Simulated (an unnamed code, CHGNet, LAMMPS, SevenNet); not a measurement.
Ladder of methods for the surface energy (computed: mean of the (100), (110) and (111) faces) of bcc Fe

Reference value: 2.42 J/m² (measured, temperature not stated, averaged over many facets (from liquid surface tension), our sources range from 2.41 to 2.48; as tabulated in Bhattarai et al. (2019), arXiv:1904.00263).

| level (code) | value (J/m²) | difference (%) |
|---|---|---|
| Finnis–Sinclair EAM Fe_mm.eam.fs (LAMMPS) | 1.81 | -25 |
| CHGNet-r²SCAN | 1.49 | -38 |
| SevenNet-0 | 1.71 | -29 |
| SevenNet-l3i5 | 1.97 | -18.6 |
| PBE (unnamed code) | 2.62 | +8.3 |

Once the reference is moved by up to 10.0 % (a margin picked here for doubts on the reference and the settings, and for temperature and zero-point motion) and values within 1.7 % count as equal, the nearest can be PBE (+8.3 %) or SevenNet-l3i5 (-18.6 %). Farthest off among them: CHGNet-r²SCAN (-38 %).

Computed faces are unreconstructed. Each level is taken at its own relaxed cell. The unnamed code's density-functional and Hartree–Fock values are scalar-relativistic unless marked +SOC, with PAW data made under PBE.

Empirical potentials (Finnis–Sinclair EAM Fe_mm.eam.fs) are fitted to chosen data: where that held the value shown, agreement is built in, and what lay outside the fit can be far off. Machine-learned potentials (CHGNet-r²SCAN, SevenNet-0, SevenNet-l3i5) are trained on DFT data for bulk crystals: surfaces lie outside that data, so these values test how far the potentials carry over.

Differences are worked out from the printed values.

The unnamed code is a first-principles code.
